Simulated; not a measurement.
Screening note. A room-temperature photon detector needs heavy atoms to stop the photon, a gap wide enough for low dark current and narrow enough for many carriers.

The reference row is CdTe. Photon energy 140 keV. Assumed: pair-creation energy 2.8 E_g + 0.6 eV (Klein's empirical rule), Fano factor 0.1, photoelectric stopping ∝ Z⁴ per atom, which holds roughly here since the photon lies above the K edge of every element up to Bi. The spin–orbit shift found at the semilocal level is added to the hybrid gap.

Computed with a plane-wave PAW program. HSE06 gap: HSE06 on the PBEsol cell, no spin–orbit coupling; spin–orbit shift: PBEsol, with minus without spin–orbit coupling; Z_eff: fourth root of the mean Z⁴ of the formula; volume per atom: PBEsol, relaxed cell.

Runs started from generated or typed cells of the structure named: CdTe. Whether these are the forms stable at ambient conditions was not checked: ZnAl2Te4 (I-4, tI14); ZnAl2Se4 (I-4, tI14). Spin–orbit coupling is left out unless named.

Definitions used: gap = HSE06 + shift; w = 2.8 E_g + 0.6 eV; pairs = photon energy/w; width = 2.355 √(F w E); stopping per length ∝ Z_eff⁴/V.

| crystal | HSE06 gap (eV) | spin–orbit shift (eV) | Z_eff | V (Å³/atom) | measured gap (eV) | gap estimate (eV) | pair energy (eV) | pairs | Fano-limited width (eV) | stopping (relative) |
|---|---|---|---|---|---|---|---|---|---|---|
| ZnAl2Te4 (I-4, tI14) | 2.32 | −0.27 | 45.5 | 29.90 | – | [?] | [?] | [?] | [?] | [?] |
| CdGa2Se4 (I-4) | 2.40 | −0.13 | 36.6 | 25.25 | 2.43 | [?] | [?] | [?] | [?] | [?] |
| CdTe (zinc blende), reference | 1.62 | −0.27 | 50.1 | 34.15 | 1.63 | 1.350 | 4.380 | 32000 | 583 | 1.00 |
| ZnAl2Se4 (I-4, tI14) | 3.34 | −0.13 | 30.7 | 23.53 | – | [?] | [?] | [?] | [?] | [?] |

Question: What belongs in the gaps?

Answer: 
- ZnAl2Se4 (I-4, tI14): E_g = 3.34 + (−0.13) = 3.210 eV; w = 2.8 × 3.210 + 0.6 = 9.588 eV; pairs: 140000/9.588 = 14600; Fano-limited width: 2.355 × √(0.1 × 9.588 × 140000) = 863 eV; relative stopping: (30.7/50.1)⁴ × 34.15/23.53 = 0.20.
- ZnAl2Te4 (I-4, tI14): E_g = 2.32 + (−0.27) = 2.050 eV; w = 2.8 × 2.050 + 0.6 = 6.340 eV; pairs: 140000/6.340 = 22100; Fano-limited width: 2.355 × √(0.1 × 6.340 × 140000) = 702 eV; relative stopping: (45.5/50.1)⁴ × 34.15/29.90 = 0.78.
- CdGa2Se4: E_g = 2.40 + (−0.13) = 2.270 eV; w = 2.8 × 2.270 + 0.6 = 6.956 eV; pairs: 140000/6.956 = 20100; Fano-limited width: 2.355 × √(0.1 × 6.956 × 140000) = 735 eV; relative stopping: (36.6/50.1)⁴ × 34.15/25.25 = 0.39.

By relative stopping (highest first): CdTe (1.00 ± 0.20) ≈ ZnAl2Te4 (I-4, tI14) (0.78 ± 0.16), CdGa2Se4 (0.39 ± 0.078), ZnAl2Se4 (I-4, tI14) (0.20 ± 0.040). The ± follows from allowances picked for this note (volume per atom 1 %, 20 % for the model), carried to first order and added in quadrature, each row's own inputs moving alone; ≈ joins neighbours closer than their two ± added in quadrature. 0 of the 3 others clearly beat the reference on this figure.

Gap estimate, computed minus measured: CdGa2Se4 −0.16 eV, CdTe −0.28 eV.

Only gap estimates over 1.2 eV were drawn, for low dark current. Only the photoelectric part is compared; Compton scattering adds to the stopping, most in the lighter rows, and below a K edge the order can change altogether. Trapping and ion migration, which decide whether charge is collected, are not computed. Where several phases of a formula are at hand, those over 0.1 eV/atom above the lowest were not drawn (by r²SCAN where it compared them, else by the largest value; a layered or molecular lowest phase counts only with a dispersion term); other phases could lie lower still. The rows are a sample and no shortlist: familiar crystals first, some related and some not, whatever their agreement with measurement; tables with many equal figures were not kept. Limits of the draw: gap of 1.2 to 4 eV, Z_eff over 30, shift under 0.8 eV; no phases known only at other temperatures or pressures; no unfamiliar magnets, and cubic perovskites only if shown or known to be stable. As a rule kept out of such tables: 4f compounds, open-shell compounds run without a Hubbard term, cells found unstable in the tests at hand, cells close to a higher symmetry, and runs set to a pressure or over 12 % in volume from the crystal's fullest run. A dash marks a value that is not given here.

A measured value of the kinds listed is shown where the reference table holds a checked lead value of that kind for the structure, not marked there as doubtful, approximate or recalled, whatever its agreement with ours; values from the Materials Project, the COD, web pages and sources after 2024 are not used, and direct gaps only where our runs find the gap direct. Measured values: CdGa2Se4 gap (temperature not stated), as given in Kim et al. 2020, doi:10.1038/s41597-020-00723-8. CdTe gap (direct; static lattice; a zero-point shift of 16 meV undone), as given in Miglio et al. 2020, arXiv:2011.12765. Differences from them hold thermal and zero-point effects unless the basis says static lattice.
